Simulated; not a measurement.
# MgTe, first-principles data

MgTe (zinc blende, space group No. 216), a = 6.509 Å, b = 6.509 Å, c = 6.509 Å, α = 90.00°, β = 90.00°, γ = 90.00°; the cell used has 2 atoms.

Space group F-43m (No. 216), zinc blende; conventional cell a = b = c = 6.5095 Å, α = β = γ = 90.00°.

Method: DFT-PBE with PAW potentials. The cell and atoms are relaxed at this level. Other levels are named where they apply.

**Cell and energy**

| Property | Value |
|---|---|
| Volume per atom | 34.48 Å³ |
| Density | 3.66 g/cm³ |
| Formation energy from the elements (no fitted shifts) | -0.88 eV/atom |

**Electronic structure**

| Item | Value |
|---|---|
| Band gap | 2.33 eV (direct) |
| Valence-band maximum | at Γ |
| Conduction-band minimum | at Γ |

Measured values beside these (the calculation is for a static lattice, so differences also hold thermal and zero-point effects unless the basis says static lattice):

```tsv
quantity	measured	PBE	basis and source
gap (eV)	3.67	2.33 (no spin–orbit coupling)	0 K or low temperature; 2 K; as given in arXiv:1206.3780
```

The PBE relaxation kept the symmetry of its start. The references are the lowest solids computed at this level, not always the standard phases. Spin–orbit coupling is left out wherever it is not named.

Potentials: the earlier of the program's two PAW sets.
